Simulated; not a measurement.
**SiH₅ (doublet): one geometry, many settings at distance H1–H2 along a hydrogen transfer = 0.745 Å**

Aim: run SiH₅ (doublet) at one geometry under a spread of methods and options, and see what each costs and gives.

Method: the settings change from run to run; program: unnamed code, Gaussian basis.

6 further runs of the same task are left out: 1 for a mislabelled method, 4 that didn't finish, 1 set aside as unsound or not needed.

### 1 The geometry

The geometry derives from fragments relaxed apart (PBE0/def2-TZVP) and kept rigid, so it is no stationary point. A hydrogen atom is moved between rigid fragments.

6 atoms, charge 0, spin multiplicity 2.

Atoms are counted from 1 here; the program's logs count them from 0.

Bond lengths: H1–H2 0.745 Å, Si3–H4 1.486 Å, Si3–H5 1.486 Å, Si3–H6 1.486 Å. Angles: H4–Si3–H5 111.3°, H4–Si3–H6 111.3°, H5–Si3–H6 111.3°.

### 2 CASSCF(1,7)/cc-pVDZ

Input file in.yaml:

```yaml
crystal:
  periodic: [false, false, false]
  atoms:
    - {symbol: H, position_ang: [-2.723399, 0.000000, -0.000001]}
    - {symbol: H, position_ang: [-1.978399, 0.000000, -0.000001]}
    - {symbol: Si, position_ang: [0.108601, 0.000000, 0.000000]}
    - {symbol: H, position_ang: [0.558574, -1.416253, 0.000000]}
    - {symbol: H, position_ang: [0.558575, 0.708126, -1.226511]}
    - {symbol: H, position_ang: [0.558574, 0.708127, 1.226511]}
basis:
  gaussian: {orbitals: cc-pVDZ}
magnetization: {spin_polarized: false, initial_magnetization: 1}
correlation: {active_space: {window: {electrons: 1, orbitals: 7}}}
output: {forces: true}
```

Started as:

```bash
> dft run in.yaml --threads 1 --pin off --events-out ev --progress --plain --max-ram 2393MiB
```

Log:

```text
Functional definition: HF
  name "HF"
  cite "Fock, Z. Phys. 61, 126 (1930) doi:10.1007/BF01340294"
  parent pbe
  exchange = exact_x
  correlation = 0
395 factors; integrals over basis functions are off by at most 1.3e-3 eV
mean field evaluation 1: about -7937.6603 eV, gradient 9.5e0 eV
mean field evaluation 2: about -7937.6614 eV, gradient 9.5e0 eV
mean field evaluation 4: about -7938.3718 eV, gradient 4.7e-1 eV
mean field evaluation 8: about -7938.3756 eV, gradient 4.0e-4 eV
mean field -7938.37559059 eV, -291.7299221300 hartree, gradient 1.5e-6 eV, S^2 0.750000; 0 other end points of the search recorded, 0 dependent functions left out
reference -7938.37559059 eV, -291.7299221300 hartree; 10, 9 occupied and 33, 34 virtual orbitals, 395 factors
state -7938.37559059 eV, -291.7299221300 hartree
the calculation of the forces begins
Total energy: -7938.37559059 eV, -291.7299221300 hartree
Atom 0 at    -2.723399     0.000000    -0.000001 Å, force    -1.077184    -0.000000    -0.000000 eV/Å
Atom 1 at    -1.978399     0.000000    -0.000001 Å, force    -0.214476     0.000000    -0.000000 eV/Å
Atom 2 at     0.108601     0.000000     0.000000 Å, force     1.074520     0.000002     0.000000 eV/Å
Atom 3 at     0.558574    -1.416253     0.000000 Å, force     0.072381    -0.017327     0.000000 eV/Å
Atom 4 at     0.558575     0.708126    -1.226511 Å, force     0.072380     0.008662    -0.015005 eV/Å
Atom 5 at     0.558574     0.708127     1.226511 Å, force     0.072380     0.008662     0.015005 eV/Å
Dipole moment:    -0.039389    -0.000000    -0.000000 e Å
```

Wall time 0.57 s (1 thread of Arm Neoverse V1, shared host).

From the report: 7 determinants; active occupations 1.00, 0.00, 0.00, 0.00, 0.00, 0.00, 0.00. With so small a space the active step adds no correlation: the energy is the mean field's.

### 3 NEVPT4(SD)(7,4)/6-31G

Changes to in.yaml since step 2:

```diff
@@ -10,5 +10,5 @@
 basis:
-  gaussian: {orbitals: cc-pVDZ}
+  gaussian: {orbitals: 6-31G}
 magnetization: {spin_polarized: false, initial_magnetization: 1}
-correlation: {active_space: {window: {electrons: 1, orbitals: 7}}}
-output: {forces: true}
+correlation: {method: fic_nevpt4_sd, electrons: valence, active_space: {window: {electrons: 7, orbitals: 4}}}
+accuracy: high
```

Same command.

Log:

```text
Functional definition: HF
  name "HF"
  cite "Fock, Z. Phys. 61, 126 (1930) doi:10.1007/BF01340294"
  parent pbe
  exchange = exact_x
  correlation = 0
529 factors; integrals over basis functions are off by at most 3.4e-9 eV
mean field evaluation 1: about -7936.2676 eV, gradient 7.9e0 eV
mean field evaluation 2: about -7936.2688 eV, gradient 7.9e0 eV
mean field evaluation 4: about -7936.7594 eV, gradient 3.0e-1 eV
mean field evaluation 8: about -7936.7612 eV, gradient 3.8e-7 eV
mean field -7936.76118357 eV, -291.6705937663 hartree, gradient 3.0e-8 eV, S^2 0.750000; 0 other end points of the search recorded, 0 dependent functions left out
reference -7936.76118357 eV, -291.6705937663 hartree; 10, 9 occupied and 13, 14 virtual orbitals, 529 factors
state -7936.76118357 eV, -291.6705937663 hartree
state -7936.76118357 eV, -291.6705937663 hartree; corrected -7939.25496928 eV, -291.7622387006 hartree
WARN: 3 active orbitals are nearly empty or full. The corrections depend on them more than the energy does, and are more stable in an active space without them
Total energy: -7939.25496928 eV, -291.7622387006 hartree
```

Wall time 0.51 s (1 thread of Arm Neoverse V1, shared host).

From the report: 3 determinants; active occupations 2.00, 2.00, 2.00, 1.00. The report marks this result as in doubt.

### 4 CCSD on ROHF/cc-pVDZ

Changes to in.yaml since step 3:

```diff
@@ -10,5 +10,6 @@
 basis:
-  gaussian: {orbitals: 6-31G}
+  gaussian: {orbitals: cc-pVDZ}
 magnetization: {spin_polarized: false, initial_magnetization: 1}
-correlation: {method: fic_nevpt4_sd, electrons: valence, active_space: {window: {electrons: 7, orbitals: 4}}}
-accuracy: high
+correlation: {method: ccsd, electrons: outside_noble_gas, diis_vectors: 12}
+scf: {lower_state_search: light}
+output: {forces: true}
```

The command is unchanged.

Log:

```text
Functional definition: HF
  name "HF"
  cite "Fock, Z. Phys. 61, 126 (1930) doi:10.1007/BF01340294"
  parent pbe
  exchange = exact_x
  correlation = 0
395 factors; integrals over basis functions are off by at most 1.3e-3 eV
mean field evaluation 1: about -7937.6603 eV, gradient 9.5e0 eV
mean field evaluation 2: about -7937.6614 eV, gradient 9.5e0 eV
mean field evaluation 4: about -7938.3718 eV, gradient 4.7e-1 eV
mean field evaluation 8: about -7938.3756 eV, gradient 4.0e-4 eV
mean field evaluation 16: about -7938.3756 eV, gradient 1.5e-6 eV
mean field -7938.37559059 eV, -291.7299221300 hartree, gradient 1.5e-6 eV, S^2 0.750000; 0 other end points of the search recorded, 0 dependent functions left out
5 core orbitals not correlated: weight in the atoms' cores, before any rotation towards them, 1.000 or more for the frozen orbitals, at most 0.000 for the correlated occupied ones
reference -7938.37559059 eV, -291.7299221300 hartree; 5, 4 occupied and 33, 34 virtual orbitals, 395 factors
second order -3.44245755 eV of doubles, -0.04184896 eV of singles
cycle   1  -4.18029871 eV  change   -7.0e-1 eV  update   6.0e-2
cycle   2  -4.43468450 eV  change   -2.5e-1 eV  update   2.2e-2
cycle   3  -4.44286320 eV  change   -8.2e-3 eV  update   6.3e-3
cycle   4  -4.44237543 eV  change    4.9e-4 eV  update   1.9e-3
cycle   5  -4.44185826 eV  change    5.2e-4 eV  update   7.4e-4
cycle   6  -4.44188613 eV  change   -2.8e-5 eV  update   2.5e-4
cycle   7  -4.44200537 eV  change   -1.2e-4 eV  update   7.4e-5
cycle   8  -4.44202261 eV  change   -1.7e-5 eV  update   2.4e-5
cycle   9  -4.44201075 eV  change    1.2e-5 eV  update   6.9e-6
cycle  10  -4.44201389 eV  change   -3.1e-6 eV  update   2.7e-6
the calculation of the forces begins
Total energy: -7942.81760448 eV, -291.8931631294 hartree
Atom 0 at    -2.723399     0.000000    -0.000001 Å, force    -1.585023    -0.000000    -0.000001 eV/Å
Atom 1 at    -1.978399     0.000000    -0.000001 Å, force     0.631302     0.000000     0.000000 eV/Å
Atom 2 at     0.108601     0.000000     0.000000 Å, force     0.778267     0.000002     0.000000 eV/Å
Atom 3 at     0.558574    -1.416253     0.000000 Å, force     0.058485    -0.105978     0.000000 eV/Å
Atom 4 at     0.558575     0.708126    -1.226511 Å, force     0.058485     0.052988    -0.091778 eV/Å
Atom 5 at     0.558574     0.708127     1.226511 Å, force     0.058485     0.052988     0.091778 eV/Å
Dipole moment:    -0.049858    -0.000000    -0.000000 e Å
```

Run time: 1.6 s. Hardware: 1 thread of Arm Neoverse V1, shared host.

From the report: correlation -4.4420 eV; T1 0.018; largest double amplitude 0.03.

### 5 CCSD on UHF/6-31++G**

Changes to in.yaml since step 4:

```diff
@@ -10,6 +10,5 @@
 basis:
-  gaussian: {orbitals: cc-pVDZ}
-magnetization: {spin_polarized: false, initial_magnetization: 1}
-correlation: {method: ccsd, electrons: outside_noble_gas, diis_vectors: 12}
-scf: {lower_state_search: light}
-output: {forces: true}
+  gaussian: {orbitals: "6-31++G**"}
+magnetization: {spin_polarized: true, initial_magnetization: 1}
+correlation: {method: ccsd, electrons: valence, diis_vectors: 2}
+accuracy: high
```

Launched as before.

Log:

```text
Functional definition: HF
  name "HF"
  cite "Fock, Z. Phys. 61, 126 (1930) doi:10.1007/BF01340294"
  parent pbe
  exchange = exact_x
  correlation = 0
1051 factors; integrals over basis functions are off by at most 3.9e-9 eV
mean field evaluation 1: about -7937.3125 eV, gradient 7.7e0 eV
mean field evaluation 2: about -7937.3334 eV, gradient 7.8e0 eV
mean field evaluation 4: about -7938.1719 eV, gradient 5.9e-1 eV
mean field evaluation 8: about -7938.1795 eV, gradient 9.2e-4 eV
mean field evaluation 16: about -7938.1488 eV, gradient 1.8e-1 eV
mean field -7938.17952406 eV, -291.7227168179 hartree, gradient 1.8e-8 eV, S^2 0.760396; 0 other end points of the search recorded, 0 dependent functions left out
5 core orbitals not correlated: weight in the atoms' cores, before any rotation towards them, 1.000 or more for the frozen orbitals, at most 0.000 for the correlated occupied ones
reference -7938.17952406 eV, -291.7227168179 hartree; 5, 4 occupied and 43, 44 virtual orbitals, 1051 factors
second order -3.21725910 eV of doubles, -0.00000000 eV of singles
cycle   1  -3.81123818 eV  change   -5.9e-1 eV  update   5.5e-2
cycle   2  -4.04239955 eV  change   -2.3e-1 eV  update   2.1e-2
cycle   3  -4.05108818 eV  change   -8.7e-3 eV  update   5.9e-3
cycle   4  -4.05096459 eV  change    1.2e-4 eV  update   1.7e-3
cycle   5  -4.05080763 eV  change    1.6e-4 eV  update   6.7e-4
cycle   6  -4.05094735 eV  change   -1.4e-4 eV  update   2.6e-4
cycle   7  -4.05096995 eV  change   -2.3e-5 eV  update   1.2e-4
cycle   8  -4.05098256 eV  change   -1.3e-5 eV  update   5.5e-5
cycle   9  -4.05097711 eV  change    5.4e-6 eV  update   2.5e-5
cycle  10  -4.05097118 eV  change    5.9e-6 eV  update   1.3e-5
cycle  11  -4.05096680 eV  change    4.4e-6 eV  update   6.2e-6
cycle  12  -4.05096472 eV  change    2.1e-6 eV  update   3.3e-6
cycle  13  -4.05096358 eV  change    1.1e-6 eV  update   2.0e-6
cycle  14  -4.05096317 eV  change    4.1e-7 eV  update   1.1e-6
cycle  15  -4.05096322 eV  change   -5.3e-8 eV  update   5.6e-7
cycle  16  -4.05096331 eV  change   -9.3e-8 eV  update   2.8e-7
cycle  17  -4.05096341 eV  change   -1.0e-7 eV  update   1.5e-7
cycle  18  -4.05096347 eV  change   -6.0e-8 eV  update   8.1e-8
cycle  19  -4.05096351 eV  change   -3.6e-8 eV  update   5.0e-8
cycle  20  -4.05096351 eV  change   -7.3e-9 eV  update   3.0e-8
cycle  21  -4.05096351 eV  change    1.4e-9 eV  update   2.0e-8
cycle  22  -4.05096336 eV  change    1.6e-7 eV  update   5.2e-8
cycle  23  -4.05096332 eV  change    3.6e-8 eV  update   1.6e-8
cycle  24  -4.05096332 eV  change    4.4e-9 eV  update   5.2e-9
cycle  25  -4.05096332 eV  change   2.6e-10 eV  update   2.1e-9
cycle  26  -4.05096332 eV  change  -1.4e-11 eV  update  7.7e-10
Total energy: -7942.23048738 eV, -291.8715869739 hartree
```

Run time: 2.3 s. Hardware: 1 thread of Arm Neoverse V1, shared host.

From the report: ⟨S²⟩ of the determinant 0.760 (pure doublet: 0.75); correlation -4.0510 eV; T1 0.012; largest double amplitude 0.03.

### 6 All runs side by side

Where basis and cores are those of an earlier UCCSDT(Q)/cc-pVDZ run (-7942.9108 eV), and the state is the same kind, the miss against it is given. † marks a result that the program doubts.

```
                  level         correlated  functions  energy (eV)  from UCCSDT(Q) (meV)    time
    CASSCF(1,7)/cc-pVDZ                            43   -7938.3756                4535.2  0.57 s
NEVPT4(SD)(7,4)/6-31G †            valence         23   -7939.2550                        0.51 s
   CCSD on ROHF/cc-pVDZ  outside noble gas         43   -7942.8176                  93.2   1.6 s
  CCSD on UHF/6-31++G**            valence         53   -7942.2305                         2.3 s
```

### 7 Results

| quantity | value |
| --- | --- |
| runs | 4 |
| quickest | NEVPT4(SD)(7,4)/6-31G †, 0.51 s |
| slowest | CCSD on UHF/6-31++G**, 2.3 s |

What this shows: Total energies in different bases, with other cores or another treatment of relativity can't be set against each other. CCSD on UHF/6-31++G** took 4 times as long as NEVPT4(SD)(7,4)/6-31G †; the jobs differ in more than the method. Hartree-Fock, CASSCF and CASCI lack dynamic correlation by design.
